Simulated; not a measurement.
**AlH3+ (doublet): one geometry, many settings**

Aim: run AlH3+ (doublet) at one geometry under a spread of methods and options, and see what each costs and gives.

Method: the settings change from run to run; program: unnamed code, Gaussian basis.

25 further runs of the same task are left out: 8 for a known fault of the program, 6 that didn't finish, 11 set aside as unsound or not needed.

### Step 1. The geometry

The geometry is a PBE0/def2-TZVP stationary point (not a proven minimum) of the parent state, kept for this charge and spin.

4 atoms, charge 1, spin multiplicity 2.

Atoms are counted from 1 here; the program's logs count them from 0.

Bond lengths: Al1–H2 1.586 Å, Al1–H3 1.586 Å, Al1–H4 1.586 Å. Angles: H2–Al1–H3 120.0°, H2–Al1–H4 120.0°, H3–Al1–H4 120.0°.

### Step 2. MRCISD+Q(5,4)/def2-mTZVP

File in.yaml:

```yaml
crystal:
  periodic: [false, false, false]
  atoms:
    - {symbol: Al, position_ang: [0.000000, 0.000000, 0.000000]}
    - {symbol: H, position_ang: [1.585776, 0.015051, -0.000083]}
    - {symbol: H, position_ang: [-0.805923, 1.365794, -0.002790]}
    - {symbol: H, position_ang: [-0.779853, -1.380845, 0.002873]}
basis:
  gaussian: {orbitals: def2-mTZVP, fitting: {mean_field: def2-universal-jkfit}}
total_charge: 1
magnetization: {spin_polarized: false, initial_magnetization: 1}
correlation: {method: fic_mrcisd_q, electrons: outside_noble_gas, active_space: {window: {electrons: 5, orbitals: 4}, states: [{multiplicity: 2, weights: [0.5, 1, 0.5]}], root: 2}}
```

Launch:

```sh
> dft run in.yaml --threads 1 --pin off --events-out ev --progress --plain --max-ram 2393MiB
```

Output, shortened:

```text
Functional definition: HF
  name "HF"
  cite "Fock, Z. Phys. 61, 126 (1930) doi:10.1007/BF01340294"
  parent pbe
[...]
182 factors; integrals over basis functions are off by at most 7.7e-1 eV
[...]
mean field -6618.73028189 eV, -243.2338515231 hartree, gradient 6.9e-7 eV, S^2 0.750000; 5 other end points of the search recorded, 0 dependent functions left out
reference -6618.73028189 eV, -243.2338515231 hartree; 8, 7 occupied and 23, 24 virtual orbitals, 182 factors
state -6618.86382943 eV, -243.2387593046 hartree
state -6618.81034782 eV, -243.2367938914 hartree
state -6615.08006810 eV, -243.0997086405 hartree
contracted CI cycle   1: correlation 0.00000000 eV, 0.0000000000 hartree, residual 8.32e0 eV
contracted CI cycle   2: correlation -1.53246862 eV, -0.0563171829 hartree, residual 2.30e0 eV
contracted CI cycle   3: correlation -1.62811473 eV, -0.0598321126 hartree, residual 5.61e-1 eV
contracted CI cycle   4: correlation -1.63372212 eV, -0.0600381805 hartree, residual 1.74e-1 eV
contracted CI cycle   5: correlation -1.63415672 eV, -0.0600541517 hartree, residual 5.31e-2 eV
contracted CI cycle   6: correlation -1.63419732 eV, -0.0600556438 hartree, residual 1.59e-2 eV
contracted CI cycle   7: correlation -1.63420150 eV, -0.0600557973 hartree, residual 4.84e-3 eV
contracted CI cycle   8: correlation -1.63420193 eV, -0.0600558134 hartree, residual 1.50e-3 eV
[...]
contracted CI cycle   5: correlation -1.67774375 eV, -0.0616559454 hartree, residual 5.28e-2 eV
contracted CI cycle   6: correlation -1.67778674 eV, -0.0616575253 hartree, residual 1.51e-2 eV
contracted CI cycle   7: correlation -1.67779051 eV, -0.0616576640 hartree, residual 4.54e-3 eV
contracted CI cycle   8: correlation -1.67779086 eV, -0.0616576767 hartree, residual 1.35e-3 eV
contracted CI cycle   9: correlation -1.67779089 eV, -0.0616576779 hartree, residual 3.99e-4 eV
state -6618.81034782 eV, -243.2367938914 hartree; corrected -6620.59469805 eV, -243.3023675529 hartree
contracted CI cycle   1: correlation 0.00000000 eV, 0.0000000000 hartree, residual 8.30e0 eV
contracted CI cycle   2: correlation -1.70663003 eV, -0.0627174968 hartree, residual 2.58e0 eV
contracted CI cycle   3: correlation -1.83947916 eV, -0.0675996124 hartree, residual 7.51e-1 eV
contracted CI cycle   4: correlation -1.85094703 eV, -0.0680210488 hartree, residual 2.78e-1 eV
contracted CI cycle   5: correlation -1.85221836 eV, -0.0680677693 hartree, residual 8.35e-2 eV
contracted CI cycle   6: correlation -1.85233314 eV, -0.0680719875 hartree, residual 2.93e-2 eV
contracted CI cycle   7: correlation -1.85234641 eV, -0.0680724752 hartree, residual 9.12e-3 eV
contracted CI cycle   8: correlation -1.85234788 eV, -0.0680725292 hartree, residual 2.76e-3 eV
contracted CI cycle   9: correlation -1.85234803 eV, -0.0680725346 hartree, residual 8.75e-4 eV
contracted CI cycle  10: correlation -1.85234804 eV, -0.0680725351 hartree, residual 2.48e-4 eV
state -6615.08006810 eV, -243.0997086405 hartree; corrected -6617.12543828 eV, -243.1748746080 hartree
Total energy: -6617.12543828 eV, -243.1748746080 hartree
```

Run time: 1.2 s. Hardware: 1 thread of Intel Xeon Platinum 8375C at 2.90GHz, shared host.

From the report: 24 determinants; active occupations (of the averaged states) 1.75, 1.71, 1.50, 0.05.

### Step 3. NEVPT2(1,9)/cc-pVDZ

File in.yaml:

```yaml
crystal:
  periodic: [false, false, false]
  atoms:
    - {symbol: Al, position_ang: [0.000000, 0.000000, 0.000000]}
    - {symbol: H, position_ang: [1.585776, 0.015051, -0.000083]}
    - {symbol: H, position_ang: [-0.805923, 1.365794, -0.002790]}
    - {symbol: H, position_ang: [-0.779853, -1.380845, 0.002873]}
basis:
  gaussian: {orbitals: cc-pVDZ}
total_charge: 1
magnetization: {spin_polarized: false, initial_magnetization: 1}
correlation: {method: sc_nevpt2, electrons: outside_noble_gas, active_space: {window: {electrons: 1, orbitals: 9}, states: [{multiplicity: 2, weights: [1, 1, 1, 1]}]}}
```

The command is unchanged.

Output, shortened:

```text
Functional definition: HF
  name "HF"
  cite "Fock, Z. Phys. 61, 126 (1930) doi:10.1007/BF01340294"
  parent pbe
[...]
595 factors; integrals over basis functions are off by at most 2.2e-7 eV
[...]
mean field -6618.78550669 eV, -243.2358809969 hartree, gradient 1.4e-6 eV, S^2 0.750000; 5 other end points of the search recorded, 0 dependent functions left out
reference -6618.78550669 eV, -243.2358809969 hartree; 8, 7 occupied and 25, 26 virtual orbitals, 595 factors
state -6618.26397590 eV, -243.2167150941 hartree
state -6609.58377127 eV, -242.8977234575 hartree
state -6606.53631093 eV, -242.7857313556 hartree
state -6605.81417585 eV, -242.7591933808 hartree
state -6618.26397590 eV, -243.2167150941 hartree; corrected -6620.29940697 eV, -243.2915158060 hartree
state -6609.58377127 eV, -242.8977234575 hartree; corrected -6612.20141532 eV, -242.9939201019 hartree
state -6606.53631093 eV, -242.7857313556 hartree; corrected -6609.86945884 eV, -242.9082222820 hartree
state -6605.81417585 eV, -242.7591933808 hartree; corrected -6608.58995922 eV, -242.8612015383 hartree
the orbitals are reached from a further start. From the first start the search ends at -6610.04955846 eV, -242.9148408210 hartree
WARN: 5 active orbitals are nearly empty or full. The corrections depend on them more than the energy does, and are more stable in an active space without them
Total energy: -6612.74006009 eV, -243.0137149320 hartree
```

Wall time 2.5 s (1 thread of Intel Xeon Platinum 8375C at 2.90GHz, shared host).

From the report: 7 determinants; active occupations (of the averaged states) 0.25, 0.25, 0.25, 0.25, 0.00, 0.00, 0.00, 0.00, 0.00. The report marks this result as in doubt.

### Step 4. CCSD(T) on ROHF/cc-pVDZ

Changes to in.yaml since step 3:

```diff
@@ -11,2 +11,4 @@
 magnetization: {spin_polarized: false, initial_magnetization: 1}
-correlation: {method: sc_nevpt2, electrons: outside_noble_gas, active_space: {window: {electrons: 1, orbitals: 9}, states: [{multiplicity: 2, weights: [1, 1, 1, 1]}]}}
+correlation: {method: ccsd_t, electrons: valence}
+scf: {lower_state_search: off}
+output: {forces: true}
```

Launched as before.

Output, shortened:

```text
Functional definition: HF
  name "HF"
  cite "Fock, Z. Phys. 61, 126 (1930) doi:10.1007/BF01340294"
  parent pbe
[...]
308 factors; integrals over basis functions are off by at most 1.0e-3 eV
[...]
mean field -6618.78546170 eV, -243.2358793436 hartree, gradient 1.9e-6 eV, S^2 0.750000; 1 other end points of the search recorded, 0 dependent functions left out
5 core orbitals not correlated: weight in the atoms' cores, before any rotation towards them, 1.000 or more for the frozen orbitals, at most 0.000 for the correlated occupied ones
reference -6618.78546170 eV, -243.2358793436 hartree; 3, 2 occupied and 25, 26 virtual orbitals, 308 factors
second order -1.54738595 eV of doubles, -0.04047743 eV of singles
cycle   1  -1.97037831 eV  change   -3.8e-1 eV  update   6.5e-2
[...]
cycle  13  -2.26387026 eV  change    1.3e-6 eV  update   6.7e-7
perturbative correction -0.04335795 eV, -0.0015933754 hartree
[...]
WARN: the results are in doubt because the forces break the atoms' symmetry
Total energy: -6621.09268992 eV, -243.3206684166 hartree
Atom 0 at     0.000000     0.000000     0.000000 Å, force     1.612869     2.855826    -0.005942 eV/Å
Atom 1 at     1.585776     0.015051    -0.000083 Å, force     0.248610    -0.807454     0.001657 eV/Å
Atom 2 at    -0.805923     1.365794    -0.002790 Å, force    -0.819856    -0.204025     0.000448 eV/Å
Atom 3 at    -0.779853    -1.380845     0.002873 Å, force    -1.041623    -1.844347     0.003837 eV/Å
Dipole moment:    -0.189854    -0.336165     0.000699 e Å
In doubt: the forces break the atoms' symmetry
Checks for a lower state left out: starts, cluster_reference, orbital_swaps, neighbouring_geometries, increment
```

Run time: 1.1 s. Hardware: 1 thread of Intel Xeon Platinum 8375C at 2.90GHz, shared host.

From the report: correlation -2.3072 eV; T1 0.064; largest double amplitude 0.07. Mind the lines of doubt at the end of the log.

### Step 5. CCSDT(Q)/B on UHF/cc-pVDZ

Changes to in.yaml since step 4:

```diff
@@ -10,4 +10,4 @@
 total_charge: 1
-magnetization: {spin_polarized: false, initial_magnetization: 1}
-correlation: {method: ccsd_t, electrons: valence}
+magnetization: {spin_polarized: true, initial_magnetization: 1}
+correlation: {method: ccsdt_q_b, electrons: outside_noble_gas}
 scf: {lower_state_search: off}
```

Same command.

Output, shortened:

```text
Functional definition: HF
  name "HF"
  cite "Fock, Z. Phys. 61, 126 (1930) doi:10.1007/BF01340294"
  parent pbe
[...]
595 factors; integrals over basis functions are off by at most 2.2e-7 eV
[...]
mean field -6618.89723861 eV, -243.2399870691 hartree, gradient 2.5e-6 eV, S^2 0.842125; 0 other end points of the search recorded, 0 dependent functions left out
5 core orbitals not correlated: weight in the atoms' cores, before any rotation towards them, 1.000 or more for the frozen orbitals, at most 0.000 for the correlated occupied ones
reference -6618.89723861 eV, -243.2399870691 hartree; 3, 2 occupied and 25, 26 virtual orbitals, 595 factors
second order -1.48537803 eV of doubles, -0.00000000 eV of singles
cycle   1  -1.87095246 eV  change   -3.9e-1 eV  update   6.2e-2
[...]
cycle  19  -2.21596587 eV  change    2.3e-8 eV  update   1.8e-8
perturbative correction -0.00077099 eV, -0.0000283334 hartree
[...]
Total energy: -6621.11397547 eV, -243.3214506463 hartree
Atom 0 at     0.000000     0.000000     0.000000 Å, force     3.229671     0.030654    -0.000169 eV/Å
Atom 1 at     1.585776     0.015051    -0.000083 Å, force    -0.346911    -0.003293     0.000018 eV/Å
Atom 2 at    -0.805923     1.365794    -0.002790 Å, force    -1.449774     0.870754    -0.001748 eV/Å
Atom 3 at    -0.779853    -1.380845     0.002873 Å, force    -1.432985    -0.898116     0.001899 eV/Å
Dipole moment:    -0.380302    -0.003610     0.000020 e Å
Checks for a lower state left out: starts, cluster_reference, orbital_swaps, neighbouring_geometries, increment
```

Run time: 19 s. Hardware: 1 thread of Intel Xeon Platinum 8375C at 2.90GHz, shared host; peak memory 0.29 GiB.

From the report: ⟨S²⟩ of the determinant 0.842 (pure doublet: 0.75); correlation -2.2167 eV; T1 0.031; largest double amplitude 0.11.

### Step 6. CCSDT(Q)/B on ROHF/def2-SVPD

Changes to in.yaml since step 5:

```diff
@@ -8,6 +8,6 @@
 basis:
-  gaussian: {orbitals: cc-pVDZ}
+  gaussian: {orbitals: def2-SVPD}
 total_charge: 1
-magnetization: {spin_polarized: true, initial_magnetization: 1}
-correlation: {method: ccsdt_q_b, electrons: outside_noble_gas}
+magnetization: {spin_polarized: false, initial_magnetization: 1}
+correlation: {method: ccsdt_q_b, electrons: valence}
 scf: {lower_state_search: off}
```

The command is unchanged.

Output, shortened:

```text
Functional definition: HF
  name "HF"
  cite "Fock, Z. Phys. 61, 126 (1930) doi:10.1007/BF01340294"
  parent pbe
[...]
762 factors; integrals over basis functions are off by at most 1.4e-7 eV
[...]
mean field -6616.75326545 eV, -243.1611975090 hartree, gradient 3.0e-6 eV, S^2 0.750000; 1 other end points of the search recorded, 0 dependent functions left out
5 core orbitals not correlated: weight in the atoms' cores, before any rotation towards them, 1.000 or more for the frozen orbitals, at most 0.000 for the correlated occupied ones
reference -6616.75326545 eV, -243.1611975090 hartree; 3, 2 occupied and 40, 41 virtual orbitals, 762 factors
second order -1.61469976 eV of doubles, -0.03908534 eV of singles
cycle   1  -2.03780591 eV  change   -3.8e-1 eV  update   6.6e-2
[...]
cycle  16  -2.39785677 eV  change    1.9e-7 eV  update   3.7e-7
perturbative correction -0.00097007 eV, -0.0000356495 hartree
[...]
WARN: the results are in doubt because the forces break the atoms' symmetry
Total energy: -6619.15209230 eV, -243.2493527695 hartree
Atom 0 at     0.000000     0.000000     0.000000 Å, force     1.647466    -2.791955     0.005703 eV/Å
Atom 1 at     1.585776     0.015051    -0.000083 Å, force     0.173096     0.796821    -0.001649 eV/Å
Atom 2 at    -0.805923     1.365794    -0.002790 Å, force    -1.039369     1.761414    -0.003598 eV/Å
Atom 3 at    -0.779853    -1.380845     0.002873 Å, force    -0.781193     0.233720    -0.000456 eV/Å
Dipole moment:    -0.197069     0.333973    -0.000682 e Å
In doubt: the forces break the atoms' symmetry
Checks for a lower state left out: starts, cluster_reference, orbital_swaps, neighbouring_geometries, increment
```

It took 58 s on 1 thread of Intel Xeon Platinum 8375C at 2.90GHz, shared host; peak memory 1.1 GiB.

From the report: correlation -2.3988 eV; T1 0.068; largest double amplitude 0.06. Mind the lines of doubt at the end of the log.

### Step 7. The runs in one table

Where basis and cores are those of an earlier FCI/cc-pVDZ run (-6621.1140 eV), and the state is the same kind, the miss against it is given. † marks a result that the program doubts.

| level | correlated | functions | energy (eV) | from FCI (meV) | time |
| --- | --- | --- | --- | --- | --- |
| MRCISD+Q(5,4)/def2-mTZVP (excited root 2 of an average) | outside noble gas | 31 | -6617.1254 |  | 1.2 s |
| NEVPT2(1,9)/cc-pVDZ (mean of several states) † | outside noble gas | 33 | -6612.7401 |  | 2.5 s |
| CCSD(T) on ROHF/cc-pVDZ † | valence | 33 | -6621.0927 | 21.3 | 1.1 s |
| CCSDT(Q)/B on UHF/cc-pVDZ | outside noble gas | 33 | -6621.1140 | 0.0 | 19 s |
| CCSDT(Q)/B on ROHF/def2-SVPD † | valence | 48 | -6619.1521 |  | 58 s |

### Step 8. Summary of results

| quantity | value |
| --- | --- |
| runs | 5 |
| quickest | CCSD(T) on ROHF/cc-pVDZ †, 1.1 s |
| slowest | CCSDT(Q)/B on ROHF/def2-SVPD †, 58 s |

In words: Total energies in different bases, with other cores or another treatment of relativity can't be set against each other. CCSDT(Q)/B on ROHF/def2-SVPD † took 53 times as long as CCSD(T) on ROHF/cc-pVDZ †; the jobs differ in more than the method. Among the correlated runs with a miss given, it spans +0 to +21 meV.
